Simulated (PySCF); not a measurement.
# C2H4: a look at the electrons, part 3 of 3

Aim: take C2H4 and analyse its density (charges, bond critical points, surface potential), compute its lowest excited states and measure its response to a uniform field.

PySCF 2.14.0; Gaussian basis, gas phase. Earlier steps stand in the parts before.

### 6 Response to an electric field (BLYP/def2-svp)

input.py

```python
import numpy as np
from pyscf import gto, scf, dft
from pyscf.scf import atom_ks, atom_hf
from scipy.linalg import block_diag

def solve(mol, dm0=None, hcore=None):
    mf = (dft.UKS if mol.spin else dft.RKS)(mol, xc='blyp')
    mf.grids.level = 3
    mf = mf.density_fit(auxbasis='def2-universal-jkfit')
    mf.conv_tol, mf.max_cycle = 1e-8, 80
    if hcore is not None:
        mf.get_hcore = lambda *args: hcore
    mf.kernel(dm0)
    if not mf.converged:
        mf = mf.newton().run(mf.mo_coeff, mf.mo_occ, max_cycle=30)
    assert mf.converged, 'SCF not converged'
    return mf

mol = gto.M(atom='''
C     -0.65817     0.00000     0.00000
C      0.65817     0.00000     0.00000
H     -1.22935    -0.91399     0.00000
H     -1.22935     0.91401     0.00000
H      1.22935     0.91401     0.00000
H      1.22935    -0.91399     0.00000
''', basis='def2-svp', charge=0, spin=0, verbose=4)
field = np.array([-0.002, -0.0, -0.0])  # atomic units
mol.set_common_orig(mol.atom_charges() @ mol.atom_coords() / mol.atom_charges().sum())
mf = solve(mol)
out = dict(dm0=mf.make_rdm1(), d0=mf.dip_moment(unit='AU'), e0=mf.e_tot)
for name, sign in (('p', 1), ('m', -1)):
    h = mf.get_hcore() + sign * np.einsum('x,xij->ij', field, mol.intor('int1e_r'))
    mi = solve(mol, mf.make_rdm1(), h)
    out.update({'dm' + name: mi.make_rdm1(), 'd' + name: mi.dip_moment(unit='AU'), 'e' + name: mi.e_tot})
# spherically averaged free atoms, for the promolecule
atm = atom_ks.get_atm_nrks(mol, xc='blyp')
pro = block_diag(*[(atm[a[0]][2] * atm[a[0]][3]) @ atm[a[0]][2].T for a in mol._atom])
np.savez('result.npz', pro=pro, **out)
```

The run is started by

```bash
> OMP_NUM_THREADS=1 python input.py
```

What it wrote:

```text
[ENV] PYSCF_TMPDIR <dir>
[ENV] PYSCF_MAX_MEMORY 1375
[INPUT] verbose = 4
[INPUT] num. atoms = 6
[INPUT] num. electrons = 16
[INPUT] charge = 0
[INPUT] spin (= nelec alpha-beta = 2S) = 0
[INPUT] symmetry False subgroup None
[INPUT] Mole.unit = angstrom
[INPUT] Symbol           X                Y                Z      unit          X                Y                Z       unit  Magmom
[INPUT]  1 C     -0.658170000000   0.000000000000   0.000000000000 AA   -1.243761043405   0.000000000000   0.000000000000 Bohr   0.0
[INPUT]  2 C      0.658170000000   0.000000000000   0.000000000000 AA    1.243761043405   0.000000000000   0.000000000000 Bohr   0.0
[INPUT]  3 H     -1.229350000000  -0.913990000000   0.000000000000 AA   -2.323134811234  -1.727190780591   0.000000000000 Bohr   0.0
[INPUT]  4 H     -1.229350000000   0.914010000000   0.000000000000 AA   -2.323134811234   1.727228575114   0.000000000000 Bohr   0.0
[INPUT]  5 H      1.229350000000   0.914010000000   0.000000000000 AA    2.323134811234   1.727228575114   0.000000000000 Bohr   0.0
[INPUT]  6 H      1.229350000000  -0.913990000000   0.000000000000 AA    2.323134811234  -1.727190780591   0.000000000000 Bohr   0.0

nuclear repulsion = 33.6665402470386
number of shells = 24
number of NR pGTOs = 76
number of NR cGTOs = 48
basis = def2-svp
ecp = {}

******** <class 'pyscf.df.df_jk.DFRKS'> ********
method = DFRKS
initial guess = minao
damping factor = 0
level_shift factor = 0
DIIS = <class 'pyscf.scf.diis.CDIIS'>
diis_start_cycle = 1
diis_space = 8
diis_damp = 0
SCF conv_tol = 1e-08
SCF conv_tol_grad = None
SCF max_cycles = 80
direct_scf = False
XC library pyscf.dft.libxc version 7.0.0
    S. Lehtola, C. Steigemann, M. J.T. Oliveira, and M. A.L. Marques.,  SoftwareX 7, 1–5 (2018)
XC functionals = blyp
    A. D. Becke.,  Phys. Rev. A 38, 3098 (1988)
    C. Lee, W. Yang, and R. G. Parr.,  Phys. Rev. B 37, 785 (1988)
    B. Miehlich, A. Savin, H. Stoll, and H. Preuss.,  Chem. Phys. Lett. 157, 200 (1989)
radial grids:
    Treutler-Ahlrichs [JCP 102, 346 (1995); DOI:10.1063/1.469408] (M4) radial grids

becke partition: Becke, JCP 88, 2547 (1988); DOI:10.1063/1.454033
pruning grids: <function nwchem_prune at 0x726642667600>
grids dens level: 3
symmetrized grids: False
atomic radii adjust function: <function treutler_atomic_radii_adjust at 0x726642667ba0>
small_rho_cutoff = 0
Set gradient conv threshold to 0.0001
Initial guess from minao.
tot grids = 67472
init E= -78.4479997699286
  HOMO = -0.324118648186428  LUMO = -0.0956578731054489  gap/eV = 6.21673
cycle= 1 E= -78.4375013028107  delta_E= 0.0105  |g|= 0.365  |ddm|= 2.36
  HOMO = -0.151913527369202  LUMO = 0.0539400222779269  gap/eV = 5.60156
cycle= 2 E= -78.4045422594446  delta_E= 0.033  |g|= 0.504  |ddm|= 0.906
  HOMO = -0.236680133704239  LUMO = -0.0166888478608938  gap/eV = 5.98627
cycle= 3 E= -78.4781873296275  delta_E= -0.0736  |g|= 0.00462  |ddm|= 0.53
  HOMO = -0.236983196773644  LUMO = -0.0172747209205002  gap/eV = 5.97857
cycle= 4 E= -78.4781953175417  delta_E= -7.99e-06  |g|= 0.00102  |ddm|= 0.0109
  HOMO = -0.236962441941769  LUMO = -0.0171739689297374  gap/eV = 5.98075
cycle= 5 E= -78.4781956015353  delta_E= -2.84e-07  |g|= 0.000202  |ddm|= 0.0016
  HOMO = -0.236986357393737  LUMO = -0.0172072671311327  gap/eV = 5.98049
cycle= 6 E= -78.4781956128236  delta_E= -1.13e-08  |g|= 1.56e-05  |ddm|= 0.00022
  HOMO = -0.23699116140829  LUMO = -0.0172109316405851  gap/eV = 5.98052
cycle= 7 E= -78.4781956128916  delta_E= -6.8e-11  |g|= 5.48e-07  |ddm|= 2.33e-05
  HOMO = -0.23699089735426  LUMO = -0.0172107055264372  gap/eV = 5.98052
Extra cycle  E= -78.4781956128919  delta_E= -2.7e-13  |g|= 4.36e-07  |ddm|= 1.95e-06
converged SCF energy = -78.4781956128919
Dipole moment(X, Y, Z, A.U.): -0.00000, -0.00000, -0.00000

******** <class 'pyscf.df.df_jk.DFRKS'> ********
method = DFRKS
initial guess = minao
damping factor = 0
level_shift factor = 0
DIIS = <class 'pyscf.scf.diis.CDIIS'>
diis_start_cycle = 1
diis_space = 8
diis_damp = 0
SCF conv_tol = 1e-08
SCF conv_tol_grad = None
SCF max_cycles = 80
direct_scf = False
XC library pyscf.dft.libxc version 7.0.0
    S. Lehtola, C. Steigemann, M. J.T. Oliveira, and M. A.L. Marques.,  SoftwareX 7, 1–5 (2018)
XC functionals = blyp
    A. D. Becke.,  Phys. Rev. A 38, 3098 (1988)
    C. Lee, W. Yang, and R. G. Parr.,  Phys. Rev. B 37, 785 (1988)
    B. Miehlich, A. Savin, H. Stoll, and H. Preuss.,  Chem. Phys. Lett. 157, 200 (1989)
radial grids:
    Treutler-Ahlrichs [JCP 102, 346 (1995); DOI:10.1063/1.469408] (M4) radial grids

becke partition: Becke, JCP 88, 2547 (1988); DOI:10.1063/1.454033
pruning grids: <function nwchem_prune at 0x726642667600>
grids dens level: 3
symmetrized grids: False
atomic radii adjust function: <function treutler_atomic_radii_adjust at 0x726642667ba0>
small_rho_cutoff = 0
Overwritten attributes  get_hcore  of <class 'pyscf.df.df_jk.DFRKS'>
Set gradient conv threshold to 0.0001
tot grids = 67472
init E= -78.4781956128917
  HOMO = -0.237025695788915  LUMO = -0.0171797558325681  gap/eV = 5.98231
cycle= 1 E= -78.4781552939041  delta_E= 4.03e-05  |g|= 0.0171  |ddm|= 0.0614
  HOMO = -0.237052558836715  LUMO = -0.0172143911014833  gap/eV = 5.98210
cycle= 2 E= -78.4776129193986  delta_E= 0.000542  |g|= 0.0466  |ddm|= 0.0632
  HOMO = -0.237008171799888  LUMO = -0.0172164926839491  gap/eV = 5.98084
cycle= 3 E= -78.4782566032211  delta_E= -0.000644  |g|= 0.00193  |ddm|= 0.0391
  HOMO = -0.237006236432716  LUMO = -0.0172142430293083  gap/eV = 5.98084
cycle= 4 E= -78.4782583885816  delta_E= -1.79e-06  |g|= 6.26e-05  |ddm|= 0.00415
  HOMO = -0.237009593933636  LUMO = -0.0172171854549923  gap/eV = 5.98086
cycle= 5 E= -78.4782583900682  delta_E= -1.49e-09  |g|= 9.29e-06  |ddm|= 9.81e-05
  HOMO = -0.237005990721785  LUMO = -0.0172141961875178  gap/eV = 5.98084
Extra cycle  E= -78.4782583900422  delta_E= 2.6e-11  |g|= 1.33e-05  |ddm|= 2.17e-05
converged SCF energy = -78.4782583900422
Dipole moment(X, Y, Z, A.U.): -0.06277, -0.00000,  0.00000

******** <class 'pyscf.df.df_jk.DFRKS'> ********
method = DFRKS
initial guess = minao
damping factor = 0
level_shift factor = 0
DIIS = <class 'pyscf.scf.diis.CDIIS'>
diis_start_cycle = 1
diis_space = 8
diis_damp = 0
SCF conv_tol = 1e-08
SCF conv_tol_grad = None
SCF max_cycles = 80
direct_scf = False
XC library pyscf.dft.libxc version 7.0.0
    S. Lehtola, C. Steigemann, M. J.T. Oliveira, and M. A.L. Marques.,  SoftwareX 7, 1–5 (2018)
XC functionals = blyp
    A. D. Becke.,  Phys. Rev. A 38, 3098 (1988)
    C. Lee, W. Yang, and R. G. Parr.,  Phys. Rev. B 37, 785 (1988)
    B. Miehlich, A. Savin, H. Stoll, and H. Preuss.,  Chem. Phys. Lett. 157, 200 (1989)
radial grids:
    Treutler-Ahlrichs [JCP 102, 346 (1995); DOI:10.1063/1.469408] (M4) radial grids

becke partition: Becke, JCP 88, 2547 (1988); DOI:10.1063/1.454033
pruning grids: <function nwchem_prune at 0x726642667600>
grids dens level: 3
symmetrized grids: False
atomic radii adjust function: <function treutler_atomic_radii_adjust at 0x726642667ba0>
small_rho_cutoff = 0
Set gradient conv threshold to 0.0001
tot grids = 67472
init E= -78.4781956128919
  HOMO = -0.237025695788983  LUMO = -0.0171797558325006  gap/eV = 5.98231
cycle= 1 E= -78.4781552939038  delta_E= 4.03e-05  |g|= 0.0171  |ddm|= 0.0614
  HOMO = -0.237052558836884  LUMO = -0.017214391101342  gap/eV = 5.98210
cycle= 2 E= -78.4776129193962  delta_E= 0.000542  |g|= 0.0466  |ddm|= 0.0632
  HOMO = -0.237008171799856  LUMO = -0.0172164926839149  gap/eV = 5.98084
cycle= 3 E= -78.478256603221  delta_E= -0.000644  |g|= 0.00193  |ddm|= 0.0391
  HOMO = -0.237006236432718  LUMO = -0.0172142430293043  gap/eV = 5.98084
cycle= 4 E= -78.4782583885816  delta_E= -1.79e-06  |g|= 6.26e-05  |ddm|= 0.00415
  HOMO = -0.237009593933641  LUMO = -0.0172171854550007  gap/eV = 5.98086
cycle= 5 E= -78.4782583900683  delta_E= -1.49e-09  |g|= 9.29e-06  |ddm|= 9.81e-05
  HOMO = -0.23700599072178  LUMO = -0.0172141961875214  gap/eV = 5.98084
Extra cycle  E= -78.4782583900422  delta_E= 2.61e-11  |g|= 1.33e-05  |ddm|= 2.17e-05
converged SCF energy = -78.4782583900422
Dipole moment(X, Y, Z, A.U.):  0.06277, -0.00000, -0.00000
Spherically averaged atomic KS for {'H', 'C'}

******** <class 'pyscf.scf.atom_ks.AtomSphAverageRKS'> ********
method = AtomSphAverageRKS
initial guess = vsap
damping factor = 0
level_shift factor = 0
diis_start_cycle = 1
diis_space = 12
SCF conv_tol = 1e-09
SCF conv_tol_grad = None
SCF max_cycles = 50
direct_scf = True
direct_scf_tol = 1e-13
XC library pyscf.dft.libxc version 7.0.0
    S. Lehtola, C. Steigemann, M. J.T. Oliveira, and M. A.L. Marques.,  SoftwareX 7, 1–5 (2018)
XC functionals = blyp
    A. D. Becke.,  Phys. Rev. A 38, 3098 (1988)
    C. Lee, W. Yang, and R. G. Parr.,  Phys. Rev. B 37, 785 (1988)
    B. Miehlich, A. Savin, H. Stoll, and H. Preuss.,  Chem. Phys. Lett. 157, 200 (1989)
radial grids:
    Treutler-Ahlrichs [JCP 102, 346 (1995); DOI:10.1063/1.469408] (M4) radial grids

becke partition: Becke, JCP 88, 2547 (1988); DOI:10.1063/1.454033
pruning grids: <function nwchem_prune at 0x726642667600>
grids dens level: 3
symmetrized grids: False
atomic radii adjust function: <function treutler_atomic_radii_adjust at 0x726642667ba0>
User specified grid scheme (100, 434)
small_rho_cutoff = 0
Set gradient conv threshold to 3.16228e-05
tot grids = 24752
init E= -4.05574255594932
cycle= 1 E= -4.07052503517623  delta_E= -0.0148  |g|=    0  |ddm|= 0.695
cycle= 2 E= -4.07676601191365  delta_E= -0.00624  |g|=    0  |ddm|= 0.468
cycle= 3 E= -4.08348988178339  delta_E= -0.00672  |g|=    0  |ddm|= 0.232
cycle= 4 E= -4.08361757732084  delta_E= -0.000128  |g|=    0  |ddm|= 0.0653
cycle= 5 E= -4.08374781504469  delta_E= -0.00013  |g|=    0  |ddm|= 0.0326
cycle= 6 E= -4.08375039502484  delta_E= -2.58e-06  |g|=    0  |ddm|= 0.00925
cycle= 7 E= -4.08375300071265  delta_E= -2.61e-06  |g|=    0  |ddm|= 0.00462
cycle= 8 E= -4.08375305286374  delta_E= -5.22e-08  |g|=    0  |ddm|= 0.00131
cycle= 9 E= -4.08375310545937  delta_E= -5.26e-08  |g|=    0  |ddm|= 0.000657
cycle= 10 E= -4.08375310651364  delta_E= -1.05e-09  |g|=    0  |ddm|= 0.000187
cycle= 11 E= -4.08375310760184  delta_E= -1.09e-09  |g|=    0  |ddm|= 6.79e-05
cycle= 12 E= -4.08375310761794  delta_E= -1.61e-11  |g|=    0  |ddm|= 6.41e-06
Extra cycle  E= -4.0837531076191  delta_E= -1.15e-12  |g|=    0  |ddm|= 6.3e-06
Atomic HF for atom  C  converged. SCF energy = -4.0837531076191

******** <class 'pyscf.scf.atom_ks.AtomSphAverageRKS'> ********
method = AtomSphAverageRKS
initial guess = vsap
damping factor = 0
level_shift factor = 0
diis_start_cycle = 1
diis_space = 12
SCF conv_tol = 1e-09
SCF conv_tol_grad = None
SCF max_cycles = 50
direct_scf = True
direct_scf_tol = 1e-13
XC library pyscf.dft.libxc version 7.0.0
    S. Lehtola, C. Steigemann, M. J.T. Oliveira, and M. A.L. Marques.,  SoftwareX 7, 1–5 (2018)
XC functionals = blyp
    A. D. Becke.,  Phys. Rev. A 38, 3098 (1988)
    C. Lee, W. Yang, and R. G. Parr.,  Phys. Rev. B 37, 785 (1988)
    B. Miehlich, A. Savin, H. Stoll, and H. Preuss.,  Chem. Phys. Lett. 157, 200 (1989)
radial grids:
    Treutler-Ahlrichs [JCP 102, 346 (1995); DOI:10.1063/1.469408] (M4) radial grids

becke partition: Becke, JCP 88, 2547 (1988); DOI:10.1063/1.454033
pruning grids: <function nwchem_prune at 0x726642667600>
grids dens level: 3
symmetrized grids: False
atomic radii adjust function: <function treutler_atomic_radii_adjust at 0x726642667ba0>
User specified grid scheme (100, 434)
small_rho_cutoff = 0
Set gradient conv threshold to 3.16228e-05
tot grids = 26240
init E= 33.2173493876227
cycle= 1 E= 33.206488513987  delta_E= -0.0109  |g|=    0  |ddm|= 0.278
cycle= 2 E= 33.2061918323223  delta_E= -0.000297  |g|=    0  |ddm|= 0.0464
cycle= 3 E= 33.2061814711458  delta_E= -1.04e-05  |g|=    0  |ddm|= 0.00864
cycle= 4 E= 33.2061811202742  delta_E= -3.51e-07  |g|=    0  |ddm|= 0.00159
cycle= 5 E= 33.2061811083205  delta_E= -1.2e-08  |g|=    0  |ddm|= 0.000294
cycle= 6 E= 33.2061811079137  delta_E= -4.07e-10  |g|=    0  |ddm|= 5.42e-05
Extra cycle  E= 33.2061811078998  delta_E= -1.38e-11  |g|=    0  |ddm|= 9.99e-06
Atomic HF for atom  H  converged. SCF energy = 33.2061811078998
```

Wall time 8.2 s (1 thread of Intel Xeon Platinum 8488C (Sapphire Rapids), shared host); peak memory 0.27 GiB.

### 7 What the saved matrices give

Change of the density in a field of 0.10 V/Å.

The induced dipole is 0.16 D (along the field); α along this axis, from the fields in both directions, is 31 bohr³ (4.7 Å³).

Electrons gather most on C2 (Hirshfeld charge changes by −0.005 e) and leave C1 most (+0.005 e); 0.017 electrons are displaced in all.

### 8 Outcome

What follows sums up all 3 parts.

| quantity | value |
| --- | --- |
| dipole moment (CAM-B3LYP/def2-svp) | 0.00 D |
| HOMO, LUMO (CAM-B3LYP/def2-svp) | -9.21, 1.74 eV |
| lowest singlet excitation (PBE0/cc-pvtz) | 8.19 eV |
| polarisability along the field (BLYP/def2-svp) | 31.4 bohr³ |

In words: At CAM-B3LYP/def2-svp: The highest Hirshfeld charge is on H3, H4, H5 and H6 (+0.05 e), the lowest on C1 and C2 (−0.09 e). The geometry was not optimised at these levels.
